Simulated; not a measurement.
Ta (bcc (W type), space group No. 229) is relaxed with plane-wave PAW r²SCAN+D4. What lattice parameters of the conventional cell result?

a = 3.301 Å.

Measured, for comparison: a (Å) 3.299 [static lattice; 0 K; as given in Daniel Mejia-Rodriguez, S. B. Trickey, Physical review. B. (2018), arXiv:1807.09216] against 3.301. The calculation is for a static lattice.

Space group Im-3m (bcc (W type)). Symmetry was held in the r²SCAN+D4 relaxation. No spin polarisation was allowed. The pairwise dispersion correction was not fitted to metals. Scalar-relativistic: spin–orbit coupling is off unless named, which matters more the heavier the elements.

Potentials: the earlier of the program's two PAW sets. The files were generated under PBE; for other functionals the program regenerates the frozen cores, and for LDA and PBEsol the local potential too.
